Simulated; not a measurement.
**SiNHO (triplet): PBE, BLYP, r2SCAN, B97M-V, PBE0, B3LYP over vertical spin and charge gaps, def2-QZVPP**

Aim: run SiNHO (triplet) with these functionals over vertical spin and charge gaps, and hold them against the top wave-function level at the same points.

Program: an electronic-structure code, Gaussian basis. Level of theory: def2-QZVPP, all electrons in the functionals. These are calculated values, not measurements.

Plan: PBE, BLYP, r2SCAN, B97M-V, PBE0, B3LYP, at charge 0, triplet; charge 0, singlet; charge 0, quintet; charge 1, doublet; charge 1, quartet.

2 further runs of the same task are left out: 2 set aside as unsound or not needed. Runs told in other sessions of the task aren't counted.

## Step 1: What is computed

The geometry is a PBE0/def2-TZVP stationary point (not a proven minimum).

4 atoms, charge 0, spin multiplicity 3.

Atoms are counted from 1 here; the program's logs count them from 0.

Bond lengths: O1–N2 1.272 Å, N2–Si3 1.774 Å, N2–H4 1.026 Å. Angles: O1–N2–Si3 124.5°, O1–N2–H4 113.3°, Si3–N2–H4 122.2°.

No dispersion term is added; B97M-V holds VV10 nonlocal correlation. B3LYP takes the VWN-RPA correlation.

The geometry shown and the zero of energy belong to the point charge 0, triplet. The yardstick, UCCSD(T), and other wave-function levels (R restricted, U unrestricted, valence and pair active spaces) come from earlier runs.

## Step 2: PBE, charge 0, triplet

Contents of in.yaml:

```yaml
crystal:
  periodic: [false, false, false]
  atoms:
    - {symbol: O, position_ang: [0.000000, -0.337465, 1.530169]}
    - {symbol: N, position_ang: [0.000000, 0.447419, 0.529033]}
    - {symbol: Si, position_ang: [0.000000, -0.082561, -1.163926]}
    - {symbol: H, position_ang: [0.000000, 1.439714, 0.791361]}
basis:
  gaussian: {orbitals: "def2-QZVPP.json"}
magnetization: {spin_polarized: true, initial_magnetization: 2}
hamiltonian: {xc: {name: PBE}}
output: {orbitals: {seedname: orbitals}}
```

On the command line:

```sh
$ dft run in.yaml --threads 1 --pin off --events-out ev --progress --plain --max-ram 2393MiB
```

Log, shortened:

```text
Functional definition: PBE
  name "PBE"
  cite "Perdew, Burke & Ernzerhof, Phys. Rev. Lett. 77, 3865 (1996) doi:10.1103/PhysRevLett.77.3865"
  parent pbe
[...]
768 factors; their error is unknown
[...]
mean field -11421.64338798 eV, -419.7376526403 hartree, gradient 5.1e-5 eV, S^2 2.009461; 6 other end points of the search recorded, 0 dependent functions left out
reference -11421.64342689 eV, -419.7376540703 hartree; 16, 14 occupied and 198, 200 virtual orbitals, 768 factors
Total energy: -11421.64342689 eV, -419.7376540703 hartree
```

It took 19 s on 1 thread of Arm Neoverse V1, shared host; peak memory 0.43 GiB.

From the report: ⟨S²⟩ of the determinant 2.009 (pure triplet: 2.00).

## Step 3: PBE, charge 0, singlet

in.yaml: that of step 2 with these lines changed.

```diff
@@ -9,3 +9,3 @@
   gaussian: {orbitals: "def2-QZVPP.json"}
-magnetization: {spin_polarized: true, initial_magnetization: 2}
+magnetization: {spin_polarized: true, initial_magnetization: 0}
 hamiltonian: {xc: {name: PBE}}
```

Same command.

Log, shortened:

```text
Functional definition: PBE
  name "PBE"
  cite "Perdew, Burke & Ernzerhof, Phys. Rev. Lett. 77, 3865 (1996) doi:10.1103/PhysRevLett.77.3865"
  parent pbe
[...]
768 factors; their error is unknown
[...]
mean field -11421.93531063 eV, -419.7483805998 hartree, gradient 1.5e-5 eV, S^2 0.277563; 14 other end points of the search recorded, 0 dependent functions left out
reference -11421.93534701 eV, -419.7483819368 hartree; 15, 15 occupied and 199, 199 virtual orbitals, 768 factors
Total energy: -11421.93534701 eV, -419.7483819368 hartree
```

Run time: 41 s. Hardware: 1 thread of Arm Neoverse V1, shared host; peak memory 0.49 GiB.

From the report: ⟨S²⟩ of the determinant 0.278 (pure singlet: 0.00).

From charge 0, triplet: -6.7 kcal/mol.

## Step 4: PBE, charge 0, quintet

in.yaml: that of step 3 with these lines changed.

```diff
@@ -9,3 +9,3 @@
   gaussian: {orbitals: "def2-QZVPP.json"}
-magnetization: {spin_polarized: true, initial_magnetization: 0}
+magnetization: {spin_polarized: true, initial_magnetization: 4}
 hamiltonian: {xc: {name: PBE}}
```

Same command.

Log, shortened:

```text
Functional definition: PBE
  name "PBE"
  cite "Perdew, Burke & Ernzerhof, Phys. Rev. Lett. 77, 3865 (1996) doi:10.1103/PhysRevLett.77.3865"
  parent pbe
[...]
768 factors; their error is unknown
[...]
mean field -11418.82391795 eV, -419.6340390278 hartree, gradient 3.0e-5 eV, S^2 6.004347; 1 other end points of the search recorded, 0 dependent functions left out
reference -11418.82395752 eV, -419.6340404821 hartree; 17, 13 occupied and 197, 201 virtual orbitals, 768 factors
Total energy: -11418.82395752 eV, -419.6340404821 hartree
```

Wall time 10 s (1 thread of Arm Neoverse V1, shared host).

From the report: ⟨S²⟩ of the determinant 6.004 (pure quintet: 6.00).

From charge 0, triplet: +65.0 kcal/mol.

## Step 5: PBE, charge 1, doublet

in.yaml: that of step 4 with these lines changed.

```diff
@@ -9,3 +9,4 @@
   gaussian: {orbitals: "def2-QZVPP.json"}
-magnetization: {spin_polarized: true, initial_magnetization: 4}
+total_charge: 1
+magnetization: {spin_polarized: true, initial_magnetization: 1}
 hamiltonian: {xc: {name: PBE}}
```

Same command.

Log, shortened:

```text
Functional definition: PBE
  name "PBE"
  cite "Perdew, Burke & Ernzerhof, Phys. Rev. Lett. 77, 3865 (1996) doi:10.1103/PhysRevLett.77.3865"
  parent pbe
[...]
768 factors; their error is unknown
[...]
mean field -11413.88131541 eV, -419.4524017347 hartree, gradient 2.8e-5 eV, S^2 0.756248; 9 other end points of the search recorded, 0 dependent functions left out
reference -11413.88135085 eV, -419.4524030371 hartree; 15, 14 occupied and 199, 200 virtual orbitals, 768 factors
Total energy: -11413.88135085 eV, -419.4524030371 hartree
```

Run time: 34 s. Hardware: 1 thread of Arm Neoverse V1, shared host; peak memory 0.47 GiB.

From the report: ⟨S²⟩ of the determinant 0.756 (pure doublet: 0.75).

From charge 0, triplet: +179.0 kcal/mol.

## Step 6: PBE, charge 1, quartet

in.yaml: that of step 5 with these lines changed.

```diff
@@ -10,3 +10,3 @@
 total_charge: 1
-magnetization: {spin_polarized: true, initial_magnetization: 1}
+magnetization: {spin_polarized: true, initial_magnetization: 3}
 hamiltonian: {xc: {name: PBE}}
```

Same command.

Log, shortened:

```text
Functional definition: PBE
  name "PBE"
  cite "Perdew, Burke & Ernzerhof, Phys. Rev. Lett. 77, 3865 (1996) doi:10.1103/PhysRevLett.77.3865"
  parent pbe
[...]
768 factors; their error is unknown
[...]
mean field -11412.01093801 eV, -419.3836666329 hartree, gradient 4.0e-5 eV, S^2 3.755553; 4 other end points of the search recorded, 0 dependent functions left out
reference -11412.01097798 eV, -419.3836681019 hartree; 16, 13 occupied and 198, 201 virtual orbitals, 768 factors
Total energy: -11412.01097798 eV, -419.3836681019 hartree
```

Wall time 17 s (1 thread of Arm Neoverse V1, shared host); peak memory 0.43 GiB.

From the report: ⟨S²⟩ of the determinant 3.756 (pure quartet: 3.75).

From charge 0, triplet: +222.1 kcal/mol.

## Step 7: BLYP, charge 0, triplet

in.yaml: that of step 6 with these lines changed.

```diff
@@ -9,5 +9,3 @@
   gaussian: {orbitals: "def2-QZVPP.json"}
-total_charge: 1
-magnetization: {spin_polarized: true, initial_magnetization: 3}
-hamiltonian: {xc: {name: PBE}}
-output: {orbitals: {seedname: orbitals}}
+magnetization: {spin_polarized: true, initial_magnetization: 2}
+hamiltonian: {xc: {name: BLYP}}
```

Same command.

Log, shortened:

```text
Functional definition: BLYP
  name "BLYP"
  cite "Becke, Phys. Rev. A 38, 3098 (1988) doi:10.1103/PhysRevA.38.3098"
  cite "Lee, Yang & Parr, Phys. Rev. B 37, 785 (1988) doi:10.1103/PhysRevB.37.785"
[...]
768 factors; their error is unknown
[...]
mean field -11429.02996819 eV, -420.0091044564 hartree, gradient 5.4e-5 eV, S^2 2.007157; 8 other end points of the search recorded, 0 dependent functions left out
reference -11429.03024993 eV, -420.0091148099 hartree; 16, 14 occupied and 198, 200 virtual orbitals, 768 factors
Total energy: -11429.03024993 eV, -420.0091148099 hartree
```

Run time: 21 s. Hardware: 1 thread of Arm Neoverse V1, shared host; peak memory 0.43 GiB.

From the report: ⟨S²⟩ of the determinant 2.007 (pure triplet: 2.00).

## Step 8: BLYP, charge 0, singlet

in.yaml: that of step 7 with these lines changed.

```diff
@@ -9,3 +9,3 @@
   gaussian: {orbitals: "def2-QZVPP.json"}
-magnetization: {spin_polarized: true, initial_magnetization: 2}
+magnetization: {spin_polarized: true, initial_magnetization: 0}
 hamiltonian: {xc: {name: BLYP}}
```

The command is unchanged.

Log, shortened:

```text
Functional definition: BLYP
  name "BLYP"
  cite "Becke, Phys. Rev. A 38, 3098 (1988) doi:10.1103/PhysRevA.38.3098"
  cite "Lee, Yang & Parr, Phys. Rev. B 37, 785 (1988) doi:10.1103/PhysRevB.37.785"
[...]
768 factors; their error is unknown
[...]
mean field -11429.38603238 eV, -420.0221895739 hartree, gradient 1.1e-5 eV, S^2 0.196246; 14 other end points of the search recorded, 0 dependent functions left out
reference -11429.38631366 eV, -420.0221999106 hartree; 15, 15 occupied and 199, 199 virtual orbitals, 768 factors
Total energy: -11429.38631366 eV, -420.0221999106 hartree
```

It took 45 s on 1 thread of Arm Neoverse V1, shared host; peak memory 0.48 GiB.

From the report: ⟨S²⟩ of the determinant 0.196 (pure singlet: 0.00).

From charge 0, triplet: -8.2 kcal/mol.

## Step 9: BLYP, charge 0, quintet

in.yaml: that of step 8 with these lines changed.

```diff
@@ -9,3 +9,3 @@
   gaussian: {orbitals: "def2-QZVPP.json"}
-magnetization: {spin_polarized: true, initial_magnetization: 0}
+magnetization: {spin_polarized: true, initial_magnetization: 4}
 hamiltonian: {xc: {name: BLYP}}
```

The command is unchanged.

Log, shortened:

```text
Functional definition: BLYP
  name "BLYP"
  cite "Becke, Phys. Rev. A 38, 3098 (1988) doi:10.1103/PhysRevA.38.3098"
  cite "Lee, Yang & Parr, Phys. Rev. B 37, 785 (1988) doi:10.1103/PhysRevB.37.785"
[...]
768 factors; their error is unknown
[...]
mean field -11426.01432330 eV, -419.8982815506 hartree, gradient 2.3e-5 eV, S^2 6.005005; 1 other end points of the search recorded, 0 dependent functions left out
reference -11426.01459598 eV, -419.8982915714 hartree; 17, 13 occupied and 197, 201 virtual orbitals, 768 factors
Total energy: -11426.01459598 eV, -419.8982915714 hartree
```

It took 10 s on 1 thread of Arm Neoverse V1, shared host.

From the report: ⟨S²⟩ of the determinant 6.005 (pure quintet: 6.00).

From charge 0, triplet: +69.5 kcal/mol.

## Step 10: BLYP, charge 1, doublet

in.yaml: that of step 9 with these lines changed.

```diff
@@ -9,3 +9,4 @@
   gaussian: {orbitals: "def2-QZVPP.json"}
-magnetization: {spin_polarized: true, initial_magnetization: 4}
+total_charge: 1
+magnetization: {spin_polarized: true, initial_magnetization: 1}
 hamiltonian: {xc: {name: BLYP}}
```

The command is unchanged.

Log, shortened:

```text
Functional definition: BLYP
  name "BLYP"
  cite "Becke, Phys. Rev. A 38, 3098 (1988) doi:10.1103/PhysRevA.38.3098"
  cite "Lee, Yang & Parr, Phys. Rev. B 37, 785 (1988) doi:10.1103/PhysRevB.37.785"
[...]
768 factors; their error is unknown
[...]
mean field -11421.47888296 eV, -419.7316071924 hartree, gradient 1.5e-5 eV, S^2 0.755487; 9 other end points of the search recorded, 0 dependent functions left out
reference -11421.47915220 eV, -419.7316170866 hartree; 15, 14 occupied and 199, 200 virtual orbitals, 768 factors
Total energy: -11421.47915220 eV, -419.7316170866 hartree
```

It took 37 s on 1 thread of Arm Neoverse V1, shared host; peak memory 0.48 GiB.

From the report: ⟨S²⟩ of the determinant 0.755 (pure doublet: 0.75).

From charge 0, triplet: +174.1 kcal/mol.

## Step 11: BLYP, charge 1, quartet

in.yaml: that of step 10 with these lines changed.

```diff
@@ -10,3 +10,3 @@
 total_charge: 1
-magnetization: {spin_polarized: true, initial_magnetization: 1}
+magnetization: {spin_polarized: true, initial_magnetization: 3}
 hamiltonian: {xc: {name: BLYP}}
```

The command is unchanged.

Log, shortened:

```text
Functional definition: BLYP
  name "BLYP"
  cite "Becke, Phys. Rev. A 38, 3098 (1988) doi:10.1103/PhysRevA.38.3098"
  cite "Lee, Yang & Parr, Phys. Rev. B 37, 785 (1988) doi:10.1103/PhysRevB.37.785"
[...]
768 factors; their error is unknown
[...]
mean field -11419.48393862 eV, -419.6582943399 hartree, gradient 4.1e-5 eV, S^2 3.755488; 5 other end points of the search recorded, 0 dependent functions left out
reference -11419.48420887 eV, -419.6583042715 hartree; 16, 13 occupied and 198, 201 virtual orbitals, 768 factors
Total energy: -11419.48420887 eV, -419.6583042715 hartree
```

Run time: 21 s. Hardware: 1 thread of Arm Neoverse V1, shared host; peak memory 0.43 GiB.

From the report: ⟨S²⟩ of the determinant 3.755 (pure quartet: 3.75).

From charge 0, triplet: +220.1 kcal/mol.

## Step 12: r2SCAN, charge 0, triplet

in.yaml: that of step 11 with these lines changed.

```diff
@@ -9,4 +9,3 @@
   gaussian: {orbitals: "def2-QZVPP.json"}
-total_charge: 1
-magnetization: {spin_polarized: true, initial_magnetization: 3}
-hamiltonian: {xc: {name: BLYP}}
+magnetization: {spin_polarized: true, initial_magnetization: 2}
+hamiltonian: {xc: {name: r2SCAN}}
```

The command is unchanged.

Log, shortened:

```text
Functional definition: r2SCAN
  name "r2SCAN"
  cite "Furness, Kaplan, Ning, Perdew & Sun, J. Phys. Chem. Lett. 11, 8208 (2020) doi:10.1021/acs.jpclett.0c02405"
  cite "Furness, Kaplan, Ning, Perdew & Sun, J. Phys. Chem. Lett. 11, 9248 (2020) doi:10.1021/acs.jpclett.0c03077"
  parent r2scan
[...]
768 factors; their error is unknown
[...]
mean field -11426.62422334 eV, -419.9206949637 hartree, gradient 5.5e-5 eV, S^2 2.020871; 4 other end points of the search recorded, 0 dependent functions left out
reference -11426.62423846 eV, -419.9206955192 hartree; 16, 14 occupied and 198, 200 virtual orbitals, 768 factors
Total energy: -11426.62423846 eV, -419.9206955192 hartree
```

Wall time 30 s (1 thread of Arm Neoverse V1, shared host); peak memory 0.45 GiB.

From the report: ⟨S²⟩ of the determinant 2.021 (pure triplet: 2.00).

## Step 13: r2SCAN, charge 0, singlet

in.yaml: that of step 12 with these lines changed.

```diff
@@ -9,3 +9,3 @@
   gaussian: {orbitals: "def2-QZVPP.json"}
-magnetization: {spin_polarized: true, initial_magnetization: 2}
+magnetization: {spin_polarized: true, initial_magnetization: 0}
 hamiltonian: {xc: {name: r2SCAN}}
```

The command is unchanged.

Log, shortened:

```text
Functional definition: r2SCAN
  name "r2SCAN"
  cite "Furness, Kaplan, Ning, Perdew & Sun, J. Phys. Chem. Lett. 11, 8208 (2020) doi:10.1021/acs.jpclett.0c02405"
  cite "Furness, Kaplan, Ning, Perdew & Sun, J. Phys. Chem. Lett. 11, 9248 (2020) doi:10.1021/acs.jpclett.0c03077"
  parent r2scan
[...]
768 factors; their error is unknown
[...]
mean field -11426.74568950 eV, -419.9251587626 hartree, gradient 9.3e-6 eV, S^2 0.431976; 15 other end points of the search recorded, 0 dependent functions left out
reference -11426.74570460 eV, -419.9251593177 hartree; 15, 15 occupied and 199, 199 virtual orbitals, 768 factors
Total energy: -11426.74570460 eV, -419.9251593177 hartree
```

It took 1.9 min on 1 thread of Arm Neoverse V1, shared host; peak memory 0.61 GiB.

From the report: ⟨S²⟩ of the determinant 0.432 (pure singlet: 0.00).

From charge 0, triplet: -2.8 kcal/mol.

## Step 14: r2SCAN, charge 0, quintet

in.yaml: that of step 13 with these lines changed.

```diff
@@ -9,3 +9,3 @@
   gaussian: {orbitals: "def2-QZVPP.json"}
-magnetization: {spin_polarized: true, initial_magnetization: 0}
+magnetization: {spin_polarized: true, initial_magnetization: 4}
 hamiltonian: {xc: {name: r2SCAN}}
```

Same command.

Log, shortened:

```text
Functional definition: r2SCAN
  name "r2SCAN"
  cite "Furness, Kaplan, Ning, Perdew & Sun, J. Phys. Chem. Lett. 11, 8208 (2020) doi:10.1021/acs.jpclett.0c02405"
  cite "Furness, Kaplan, Ning, Perdew & Sun, J. Phys. Chem. Lett. 11, 9248 (2020) doi:10.1021/acs.jpclett.0c03077"
  parent r2scan
[...]
768 factors; their error is unknown
[...]
mean field -11423.93794669 eV, -419.8219761176 hartree, gradient 6.6e-5 eV, S^2 6.009691; 1 other end points of the search recorded, 0 dependent functions left out
reference -11423.93796260 eV, -419.8219767025 hartree; 17, 13 occupied and 197, 201 virtual orbitals, 768 factors
Total energy: -11423.93796260 eV, -419.8219767025 hartree
```

It took 19 s on 1 thread of Arm Neoverse V1, shared host; peak memory 0.28 GiB.

From the report: ⟨S²⟩ of the determinant 6.010 (pure quintet: 6.00).

From charge 0, triplet: +61.9 kcal/mol.

## Step 15: r2SCAN, charge 1, doublet

in.yaml: that of step 14 with these lines changed.

```diff
@@ -9,3 +9,4 @@
   gaussian: {orbitals: "def2-QZVPP.json"}
-magnetization: {spin_polarized: true, initial_magnetization: 4}
+total_charge: 1
+magnetization: {spin_polarized: true, initial_magnetization: 1}
 hamiltonian: {xc: {name: r2SCAN}}
```

The command is unchanged.

Log, shortened:

```text
Functional definition: r2SCAN
  name "r2SCAN"
  cite "Furness, Kaplan, Ning, Perdew & Sun, J. Phys. Chem. Lett. 11, 8208 (2020) doi:10.1021/acs.jpclett.0c02405"
  cite "Furness, Kaplan, Ning, Perdew & Sun, J. Phys. Chem. Lett. 11, 9248 (2020) doi:10.1021/acs.jpclett.0c03077"
  parent r2scan
[...]
768 factors; their error is unknown
[...]
mean field -11418.73538114 eV, -419.6307853601 hartree, gradient 5.4e-5 eV, S^2 0.765947; 6 other end points of the search recorded, 0 dependent functions left out
reference -11418.73539411 eV, -419.6307858366 hartree; 15, 14 occupied and 199, 200 virtual orbitals, 768 factors
Total energy: -11418.73539411 eV, -419.6307858366 hartree
```

Wall time 40 s (1 thread of Arm Neoverse V1, shared host); peak memory 0.45 GiB.

From the report: ⟨S²⟩ of the determinant 0.766 (pure doublet: 0.75).

From charge 0, triplet: +181.9 kcal/mol.

## Step 16: r2SCAN, charge 1, quartet

in.yaml: that of step 15 with these lines changed.

```diff
@@ -10,3 +10,3 @@
 total_charge: 1
-magnetization: {spin_polarized: true, initial_magnetization: 1}
+magnetization: {spin_polarized: true, initial_magnetization: 3}
 hamiltonian: {xc: {name: r2SCAN}}
```

Launched as before.

Log, shortened:

```text
Functional definition: r2SCAN
  name "r2SCAN"
  cite "Furness, Kaplan, Ning, Perdew & Sun, J. Phys. Chem. Lett. 11, 8208 (2020) doi:10.1021/acs.jpclett.0c02405"
  cite "Furness, Kaplan, Ning, Perdew & Sun, J. Phys. Chem. Lett. 11, 9248 (2020) doi:10.1021/acs.jpclett.0c03077"
  parent r2scan
[...]
768 factors; their error is unknown
[...]
mean field -11416.94466295 eV, -419.5649776804 hartree, gradient 4.7e-5 eV, S^2 3.763347; 4 other end points of the search recorded, 0 dependent functions left out
reference -11416.94467797 eV, -419.5649782325 hartree; 16, 13 occupied and 198, 201 virtual orbitals, 768 factors
Total energy: -11416.94467797 eV, -419.5649782325 hartree
```

It took 33 s on 1 thread of Arm Neoverse V1, shared host; peak memory 0.45 GiB.

From the report: ⟨S²⟩ of the determinant 3.763 (pure quartet: 3.75).

From charge 0, triplet: +223.2 kcal/mol.

## Step 17: B97M-V, charge 0, triplet

in.yaml: that of step 16 with these lines changed.

```diff
@@ -9,4 +9,3 @@
   gaussian: {orbitals: "def2-QZVPP.json"}
-total_charge: 1
-magnetization: {spin_polarized: true, initial_magnetization: 3}
-hamiltonian: {xc: {name: r2SCAN}}
+magnetization: {spin_polarized: true, initial_magnetization: 2}
+hamiltonian: {xc: {name: B97M-V}}
```

Launched as before.

Log, shortened:

```text
Functional definition: B97M-V
  name "B97M-V"
  cite "Mardirossian & Head-Gordon, J. Chem. Phys. 142, 074111 (2015) doi:10.1063/1.4907719"
  cite "Becke, J. Chem. Phys. 107, 8554 (1997) doi:10.1063/1.475007"
  cite "Vydrov & Van Voorhis, J. Chem. Phys. 133, 244103 (2010) doi:10.1063/1.3521275"
  # Of w^i u^j: cxij and so on, Table III.
[...]
  gx(w, u) = cx00 + cx01*u + cx02*u^2 + (cx10 + cx11*u)*w
[...]
  gos(w, u) = cos00 + cos01*u + cos03*u^3 + cos10*w + cos32*w^3*u^2
[...]
      + integral(e_c_pw_mod_opposite_spin*gos(b97_w_opposite, b97_u_opposite)) + vv10(b, c)
768 factors; their error is unknown
[...]
mean field -11426.08957411 eV, -419.9010469669 hartree, gradient 2.3e-5 eV, S^2 2.012747; 4 other end points of the search recorded, 0 dependent functions left out
reference -11426.08962831 eV, -419.9010489585 hartree; 16, 14 occupied and 198, 200 virtual orbitals, 768 factors
Total energy: -11426.08962831 eV, -419.9010489585 hartree
```

Wall time 46 s (1 thread of Arm Neoverse V1, shared host); peak memory 0.52 GiB.

From the report: ⟨S²⟩ of the determinant 2.013 (pure triplet: 2.00).

## Step 18: B97M-V, charge 0, singlet

in.yaml: that of step 17 with these lines changed.

```diff
@@ -9,3 +9,3 @@
   gaussian: {orbitals: "def2-QZVPP.json"}
-magnetization: {spin_polarized: true, initial_magnetization: 2}
+magnetization: {spin_polarized: true, initial_magnetization: 0}
 hamiltonian: {xc: {name: B97M-V}}
```

The command is unchanged.

Log, shortened:

```text
Functional definition: B97M-V
  name "B97M-V"
  cite "Mardirossian & Head-Gordon, J. Chem. Phys. 142, 074111 (2015) doi:10.1063/1.4907719"
  cite "Becke, J. Chem. Phys. 107, 8554 (1997) doi:10.1063/1.475007"
  cite "Vydrov & Van Voorhis, J. Chem. Phys. 133, 244103 (2010) doi:10.1063/1.3521275"
  # Of w^i u^j: cxij and so on, Table III.
[...]
  gx(w, u) = cx00 + cx01*u + cx02*u^2 + (cx10 + cx11*u)*w
[...]
  gos(w, u) = cos00 + cos01*u + cos03*u^3 + cos10*w + cos32*w^3*u^2
[...]
      + integral(e_c_pw_mod_opposite_spin*gos(b97_w_opposite, b97_u_opposite)) + vv10(b, c)
768 factors; their error is unknown
[...]
mean field -11426.27628828 eV, -419.9079085860 hartree, gradient 1.8e-5 eV, S^2 0.182422; 14 other end points of the search recorded, 0 dependent functions left out
reference -11426.27633942 eV, -419.9079104653 hartree; 15, 15 occupied and 199, 199 virtual orbitals, 768 factors
Total energy: -11426.27633942 eV, -419.9079104653 hartree
```

It took 2.4 min on 1 thread of Arm Neoverse V1, shared host; peak memory 0.68 GiB.

From the report: ⟨S²⟩ of the determinant 0.182 (pure singlet: 0.00).

From charge 0, triplet: -4.3 kcal/mol.

[end of part 1 of 2]
